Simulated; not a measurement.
**SiN (quartet): one geometry, many settings**

What do other methods and options give for SiN (quartet) at this geometry, and how long do they take?

The runs use an electronic-structure code, Gaussian basis; the settings change from run to run.

12 further runs of the same task are left out: 1 for a known fault of the program, 3 that didn't finish, 8 set aside as unsound or not needed.

**1. The system**

The geometry is a PBE0/def2-TZVP stationary point (not a proven minimum) of the parent state, kept for this charge and spin.

2 atoms, charge 0, spin multiplicity 4.

Atoms are counted from 1 here; the program's logs count them from 0.

Bond lengths: Si1–N2 1.564 Å.

**2. NEVPT2(5,8)/6-31G**

in.yaml

```yaml
crystal:
  periodic: [false, false, false]
  atoms:
    - {symbol: Si, position_ang: [0.000000, 0.000000, 0.000000]}
    - {symbol: N, position_ang: [0.000000, 0.000000, 1.563809]}
basis:
  gaussian: {orbitals: 6-31G}
magnetization: {spin_polarized: false, initial_magnetization: 3}
correlation: {method: sc_nevpt2, electrons: outside_noble_gas, active_space: {window: {electrons: 5, orbitals: 8}}}
scf: {lower_state_search: light}
output: {forces: true}
```

Started as:

```
> dft run in.yaml --threads 1 --pin off --events-out ev --progress --plain --max-ram 2393MiB
```

The log of the run, cut to the lines that bear on the results:

```text
Functional definition: HF
  name "HF"
  cite "Fock, Z. Phys. 61, 126 (1930) doi:10.1007/BF01340294"
  parent pbe
[...]
273 factors; integrals over basis functions are off by at most 1.0e-4 eV
[...]
mean field -9336.41746980 eV, -343.1070135641 hartree, gradient 3.3e-6 eV, S^2 3.750000; 19 other end points of the search recorded, 0 dependent functions left out
reference -9336.41746980 eV, -343.1070135641 hartree; 12, 9 occupied and 10, 13 virtual orbitals, 273 factors
state -9337.89108798 eV, -343.1611680335 hartree
state -9337.89108798 eV, -343.1611680335 hartree; corrected -9339.38636936 eV, -343.2161186106 hartree
[...]
Total energy: -9339.38636936 eV, -343.2161186106 hartree
Atom 0 at     0.000000     0.000000     0.000000 Å, force    -0.000000     0.000000   -11.316181 eV/Å
Atom 1 at     0.000000     0.000000     1.563809 Å, force     0.000000    -0.000000    11.316181 eV/Å
Dipole moment:     0.000000    -0.000000    -0.086981 e Å
```

Wall time 5.5 s (1 thread of Arm Neoverse V1, shared host).

From the report: 150 determinants; active occupations 1.47, 1.47, 0.99, 0.52, 0.52, 0.01, 0.01, 0.01.

**3. HF/6-31G**

in.yaml

```yaml
crystal:
  periodic: [false, false, false]
  atoms:
    - {symbol: Si, position_ang: [0.000000, 0.000000, 0.000000]}
    - {symbol: N, position_ang: [0.000000, 0.000000, 1.563809]}
basis:
  gaussian: {orbitals: 6-31G}
magnetization: {spin_polarized: true, initial_magnetization: 3}
hamiltonian: {xc: hf}
output: {forces: true, orbitals: {seedname: orbitals}}
```

Launched as before.

The log of the run, cut to the lines that bear on the results:

```text
Functional definition: HF
  name "HF"
  cite "Fock, Z. Phys. 61, 126 (1930) doi:10.1007/BF01340294"
  parent pbe
[...]
273 factors; integrals over basis functions are off by at most 1.0e-4 eV
[...]
mean field -9336.59342893 eV, -343.1134799428 hartree, gradient 1.7e-5 eV, S^2 3.862077; 11 other end points of the search recorded, 0 dependent functions left out
[...]
reference -9336.59342893 eV, -343.1134799428 hartree; 12, 9 occupied and 10, 13 virtual orbitals, 273 factors
Total energy: -9336.59342893 eV, -343.1134799428 hartree
Atom 0 at     0.000000     0.000000     0.000000 Å, force     0.000001    -0.000000   -12.178879 eV/Å
Atom 1 at     0.000000     0.000000     1.563809 Å, force    -0.000001     0.000000    12.178879 eV/Å
Dipole moment:    -0.260595    -0.000000    -0.120649 e Å
```

Wall time 0.57 s (1 thread of Arm Neoverse V1, shared host).

From the report: ⟨S²⟩ of the determinant 3.862 (pure quartet: 3.75).

**4. CASCI(9,8)/6-31G**

in.yaml

```yaml
crystal:
  periodic: [false, false, false]
  atoms:
    - {symbol: Si, position_ang: [0.000000, 0.000000, 0.000000]}
    - {symbol: N, position_ang: [0.000000, 0.000000, 1.563809]}
basis:
  gaussian: {orbitals: 6-31G}
magnetization: {spin_polarized: false, initial_magnetization: 3}
correlation: {active_space: {window: {electrons: 9, orbitals: 8}, fixed_orbitals: true}}
```

Launched as before.

The log of the run, cut to the lines that bear on the results:

```text
Functional definition: HF
  name "HF"
  cite "Fock, Z. Phys. 61, 126 (1930) doi:10.1007/BF01340294"
  parent pbe
[...]
273 factors; integrals over basis functions are off by at most 1.0e-4 eV
[...]
mean field -9336.41746980 eV, -343.1070135641 hartree, gradient 3.3e-6 eV, S^2 3.750000; 19 other end points of the search recorded, 0 dependent functions left out
reference -9336.41746980 eV, -343.1070135641 hartree; 12, 9 occupied and 10, 13 virtual orbitals, 273 factors
state -9337.60569090 eV, -343.1506798842 hartree
Total energy: -9337.60569090 eV, -343.1506798842 hartree
```

It took 0.69 s on 1 thread of Arm Neoverse V1, shared host.

From the report: 384 determinants; active occupations 2.00, 1.93, 1.65, 1.26, 1.05, 0.74, 0.36, 0.01.

**5. BCCD(T)/6-31G**

in.yaml

```yaml
crystal:
  periodic: [false, false, false]
  atoms:
    - {symbol: Si, position_ang: [0.000000, 0.000000, 0.000000]}
    - {symbol: N, position_ang: [0.000000, 0.000000, 1.563809]}
basis:
  gaussian: {orbitals: 6-31G}
magnetization: {spin_polarized: true, initial_magnetization: 3}
hamiltonian: {xc: {name: PBE0}, pseudopotentials: {relativity: scalar}}
correlation: {method: bccd_t, electrons: valence}
accuracy: high
```

Launched as before.

The log of the run, cut to the lines that bear on the results:

```text
Functional definition: PBE0
  name "PBE0"
  cite "Adamo & Barone, J. Chem. Phys. 110, 6158 (1999) doi:10.1063/1.478522"
  cite "Perdew, Burke & Ernzerhof, Phys. Rev. Lett. 77, 3865 (1996) doi:10.1103/PhysRevLett.77.3865"
  parent pbe
[...]
471 factors; integrals over basis functions are off by at most 3.4e-9 eV
[...]
mean field -9369.30537905 eV, -344.3156219369 hartree, gradient 1.2e-8 eV, S^2 3.758069; 9 other end points of the search recorded, 0 dependent functions left out
6 core orbitals not correlated: weight in the atoms' cores, before any rotation towards them, 1.000 or more for the frozen orbitals, at most 0.000 for the correlated occupied ones
reference -9351.68031038 eV, -343.6679126099 hartree; 6, 3 occupied and 10, 13 virtual orbitals, 471 factors
second order -3.29689690 eV of doubles, -0.15746143 eV of singles
cycle   1  -3.38212228 eV  change    7.2e-2 eV  update   8.4e-2
[...]
cycle  36  -3.74934828 eV  change  -3.9e-11 eV  update  4.0e-10
perturbative correction -0.23753238 eV, -0.0087291539 hartree
WARN: the results are in doubt because among natural orbitals full CI differs from the method by -0.125 eV
Total energy: -9355.66719104 eV, -343.8144277717 hartree
Relativity: scalar
In doubt: among natural orbitals full CI differs from the method by -0.125 eV
```

It took 5.5 s on 1 thread of Arm Neoverse V1, shared host.

From the report: ⟨S²⟩ of the determinant 3.758 (pure quartet: 3.75); correlation -3.9869 eV; largest double amplitude 0.26. Mind the lines of doubt at the end of the log.

**6. MP2 on UHF/6-31G**

in.yaml

```yaml
crystal:
  periodic: [false, false, false]
  atoms:
    - {symbol: Si, position_ang: [0.000000, 0.000000, 0.000000]}
    - {symbol: N, position_ang: [0.000000, 0.000000, 1.563809]}
basis:
  gaussian: {orbitals: 6-31G}
magnetization: {spin_polarized: true, initial_magnetization: 3}
correlation: {method: mp2, electrons: outside_noble_gas}
output: {forces: true}
```

The command is unchanged.

The log of the run, cut to the lines that bear on the results:

```text
Functional definition: HF
  name "HF"
  cite "Fock, Z. Phys. 61, 126 (1930) doi:10.1007/BF01340294"
  parent pbe
[...]
273 factors; integrals over basis functions are off by at most 1.0e-4 eV
[...]
mean field -9336.59342893 eV, -343.1134799428 hartree, gradient 5.8e-6 eV, S^2 3.862076; 15 other end points of the search recorded, 0 dependent functions left out
6 core orbitals not correlated: weight in the atoms' cores, before any rotation towards them, 1.000 or more for the frozen orbitals, at most 0.000 for the correlated occupied ones
reference -9336.59342893 eV, -343.1134799428 hartree; 6, 3 occupied and 10, 13 virtual orbitals, 273 factors
second order -2.24371615 eV of doubles, -0.00000000 eV of singles
[...]
Total energy: -9338.83714508 eV, -343.1959349906 hartree
Atom 0 at     0.000000     0.000000     0.000000 Å, force     0.000000    -0.000000    -9.475438 eV/Å
Atom 1 at     0.000000     0.000000     1.563809 Å, force    -0.000000     0.000000     9.475438 eV/Å
Dipole moment:     0.123001    -0.000000    -0.040611 e Å
```

Wall time 0.72 s (1 thread of Arm Neoverse V1, shared host).

From the report: ⟨S²⟩ of the determinant 3.862 (pure quartet: 3.75).

**7. BCCD(T) on UHF/STO-3G**

in.yaml

```yaml
crystal:
  periodic: [false, false, false]
  atoms:
    - {symbol: Si, position_ang: [0.000000, 0.000000, 0.000000]}
    - {symbol: N, position_ang: [0.000000, 0.000000, 1.563809]}
basis:
  gaussian: {orbitals: STO-3G}
magnetization: {spin_polarized: true, initial_magnetization: 3}
correlation: {method: bccd_t, electrons: valence}
accuracy: high
output: {forces: true}
```

Launched as before.

The log of the run, cut to the lines that bear on the results:

```text
Functional definition: HF
  name "HF"
  cite "Fock, Z. Phys. 61, 126 (1930) doi:10.1007/BF01340294"
  parent pbe
[...]
224 factors; integrals over basis functions are off by at most 6.4e-9 eV
[...]
mean field -9228.19156627 eV, -339.1297849675 hartree, gradient 6.2e-9 eV, S^2 3.839442; 15 other end points of the search recorded, 0 dependent functions left out
determinant -9228.19156627 eV, -339.1297849675 hartree, with singles and doubles -9229.32295970 eV, -339.1713629090 hartree
determinant -9228.12929130 eV, -339.1274964045 hartree, with singles and doubles -9229.11370235 eV, -339.1636728435 hartree
determinant -9228.01051367 eV, -339.1231314072 hartree, with singles and doubles -9229.85568937 eV, -339.1909403636 hartree
determinant -9227.41562168 eV, -339.1012695299 hartree, with singles and doubles -9228.96123713 eV, -339.1580698501 hartree
[...]
6 core orbitals not correlated: weight in the atoms' cores, before any rotation towards them, 1.000 or more for the frozen orbitals, at most 0.000 for the correlated occupied ones
reference -9228.01051367 eV, -339.1231314072 hartree; 6, 3 occupied and 2, 5 virtual orbitals, 224 factors
second order -1.05866926 eV of doubles, -0.00000000 eV of singles
cycle   1  -2.00472487 eV  change   -1.9e-2 eV  update   3.9e-2
[...]
cycle  29  -2.00493804 eV  change   8.2e-10 eV  update  4.3e-10
perturbative correction -0.22795734 eV, -0.0083772779 hartree
WARN: the results are in doubt because among natural orbitals full CI differs from the method by -0.245 eV
[...]
Total energy: -9230.24340905 eV, -339.2051887991 hartree
Atom 0 at     0.000000     0.000000     0.000000 Å, force     0.000000    -0.000000    -9.948613 eV/Å
Atom 1 at     0.000000     0.000000     1.563809 Å, force    -0.000000     0.000000     9.948613 eV/Å
Dipole moment:     0.000000     0.000000    -0.216764 e Å
In doubt: among natural orbitals full CI differs from the method by -0.245 eV
```

It took 0.93 s on 1 thread of Arm Neoverse V1, shared host.

From the report: ⟨S²⟩ of the determinant 3.779 (pure quartet: 3.75); correlation -2.2329 eV; largest double amplitude 0.48. The program marks this result as in doubt; its last lines say why.

**8. MP2 on UHF/6-31G**

in.yaml

```yaml
crystal:
  periodic: [false, false, false]
  atoms:
    - {symbol: Si, position_ang: [0.000000, 0.000000, 0.000000]}
    - {symbol: N, position_ang: [0.000000, 0.000000, 1.563809]}
basis:
  gaussian: {orbitals: 6-31G}
magnetization: {spin_polarized: true, initial_magnetization: 3}
correlation: {method: mp2, electrons: outside_noble_gas}
```

Same command.

The log of the run, cut to the lines that bear on the results:

```text
Functional definition: HF
  name "HF"
  cite "Fock, Z. Phys. 61, 126 (1930) doi:10.1007/BF01340294"
  parent pbe
[...]
273 factors; integrals over basis functions are off by at most 1.0e-4 eV
[...]
mean field -9336.59342893 eV, -343.1134799428 hartree, gradient 5.8e-6 eV, S^2 3.862076; 15 other end points of the search recorded, 0 dependent functions left out
6 core orbitals not correlated: weight in the atoms' cores, before any rotation towards them, 1.000 or more for the frozen orbitals, at most 0.000 for the correlated occupied ones
reference -9336.59342893 eV, -343.1134799428 hartree; 6, 3 occupied and 10, 13 virtual orbitals, 273 factors
second order -2.24371615 eV of doubles, -0.00000000 eV of singles
Total energy: -9338.83714508 eV, -343.1959349906 hartree
```

Wall time 0.63 s (1 thread of Arm Neoverse V1, shared host).

From the report: ⟨S²⟩ of the determinant 3.862 (pure quartet: 3.75).

**9. BCCD/6-31G**

in.yaml

```yaml
crystal:
  periodic: [false, false, false]
  atoms:
    - {symbol: Si, position_ang: [0.000000, 0.000000, 0.000000]}
    - {symbol: N, position_ang: [0.000000, 0.000000, 1.563809]}
basis:
  gaussian: {orbitals: 6-31G, point_charges: [{charge: -1.00, position_ang: [4.319, 0.434, -0.727]}]}
magnetization: {spin_polarized: true, initial_magnetization: 3}
hamiltonian: {xc: {name: PBE}}
correlation: {method: bccd, electrons: valence}
output: {forces: true}
```

Same command.

The log of the run, cut to the lines that bear on the results:

```text
Functional definition: PBE
  name "PBE"
  cite "Perdew, Burke & Ernzerhof, Phys. Rev. Lett. 77, 3865 (1996) doi:10.1103/PhysRevLett.77.3865"
  parent pbe
[...]
273 factors; integrals over basis functions are off by at most 1.0e-4 eV
[...]
mean field -9353.34009730 eV, -343.7289086541 hartree, gradient 2.1e-6 eV, S^2 3.753278; 8 other end points of the search recorded, 0 dependent functions left out
6 core orbitals not correlated: weight in the atoms' cores, before any rotation towards them, 1.000 or more for the frozen orbitals, at most 0.000 for the correlated occupied ones
reference -9336.06910023 eV, -343.0942112184 hartree; 6, 3 occupied and 10, 13 virtual orbitals, 273 factors
second order -3.47553280 eV of doubles, -0.26787199 eV of singles
cycle   1  -3.55510103 eV  change    1.8e-1 eV  update   8.9e-2
[...]
cycle   7  -3.91311534 eV  change    2.1e-8 eV  update   1.7e-8
WARN: the results are in doubt because among natural orbitals full CI differs from the method by -0.223 eV
[...]
Total energy: -9339.98221557 eV, -343.2380155549 hartree
Atom 0 at     0.000000     0.000000     0.000000 Å, force     0.215313     0.021636   -11.015975 eV/Å
Atom 1 at     0.000000     0.000000     1.563809 Å, force    -0.074689    -0.007505    11.019348 eV/Å
Dipole moment:     0.210445     0.021147    -0.326998 e Å
In doubt: among natural orbitals full CI differs from the method by -0.223 eV
```

It took 3.6 s on 1 thread of Arm Neoverse V1, shared host.

From the report: ⟨S²⟩ of the determinant 3.753 (pure quartet: 3.75); correlation -3.9131 eV; largest double amplitude 0.20. Mind the lines of doubt at the end of the log.

**10. CASSCF(3,4)/def2-mTZVP**

in.yaml

```yaml
crystal:
  periodic: [false, false, false]
  atoms:
    - {symbol: Si, position_ang: [0.000000, 0.000000, 0.000000]}
    - {symbol: N, position_ang: [0.000000, 0.000000, 1.563809]}
basis:
  gaussian: {orbitals: def2-mTZVP}
magnetization: {spin_polarized: false, initial_magnetization: 3}
correlation: {active_space: {window: {electrons: 3, orbitals: 4}}}
output: {forces: true}
```

Same command.

The log of the run, cut to the lines that bear on the results:

```text
Functional definition: HF
  name "HF"
  cite "Fock, Z. Phys. 61, 126 (1930) doi:10.1007/BF01340294"
  parent pbe
[...]
336 factors; integrals over basis functions are off by at most 1.1e-3 eV
[...]
mean field -9339.02615725 eV, -343.2028810598 hartree, gradient 1.1e-6 eV, S^2 3.750000; 19 other end points of the search recorded, 0 dependent functions left out
reference -9339.02615725 eV, -343.2028810598 hartree; 12, 9 occupied and 29, 32 virtual orbitals, 336 factors
state -9339.02615725 eV, -343.2028810598 hartree
[...]
Total energy: -9339.02615725 eV, -343.2028810598 hartree
Atom 0 at     0.000000     0.000000     0.000000 Å, force    -0.000000    -0.000000   -11.136967 eV/Å
Atom 1 at     0.000000     0.000000     1.563809 Å, force     0.000000     0.000000    11.136967 eV/Å
Dipole moment:    -0.000000     0.000000    -0.002407 e Å
```

It took 3.4 s on 1 thread of Arm Neoverse V1, shared host.

From the report: 4 determinants; active occupations 1.00, 1.00, 1.00, 0.00. With so small a space the active step adds no correlation: the energy is the mean field's.

**11. The runs in one table**

Where basis and cores are those of an earlier FCI/6-31G run (-9340.4164 eV), and the state is the same kind, the miss against it is given. † marks a result that the program doubts.

```
                                                level         correlated  functions  energy (eV)  from FCI (meV)    time
                                    NEVPT2(5,8)/6-31G  outside noble gas         22   -9339.3864          1030.1   5.5 s
                                             HF/6-31G                            22   -9336.5934          3823.0  0.57 s
                                     CASCI(9,8)/6-31G                            22   -9337.6057          2810.7  0.69 s
   BCCD(T)/6-31G (on PBE0 orbitals, relativity set) †            valence         22   -9355.6672                   5.5 s
                                     MP2 on UHF/6-31G  outside noble gas         22   -9338.8371          1579.3  0.72 s
                              BCCD(T) on UHF/STO-3G †            valence         14   -9230.2434                  0.93 s
                                     MP2 on UHF/6-31G  outside noble gas         22   -9338.8371          1579.3  0.63 s
BCCD/6-31G (beside a point charge, on PBE orbitals) †            valence         22   -9339.9822                   3.6 s
                               CASSCF(3,4)/def2-mTZVP                            41   -9339.0262                   3.4 s
```

**12. What came out**

| quantity | value |
| --- | --- |
| runs | 9 |
| quickest | HF/6-31G, 0.57 s |
| slowest | NEVPT2(5,8)/6-31G, 5.5 s |

What this shows: Total energies in different bases, with other cores or another treatment of relativity can't be set against each other. NEVPT2(5,8)/6-31G took 10 times as long as HF/6-31G; the jobs differ in more than the method. Among the correlated runs with a miss given, it spans +1030 to +1579 meV. Hartree-Fock, CASSCF and CASCI lack dynamic correlation by design.
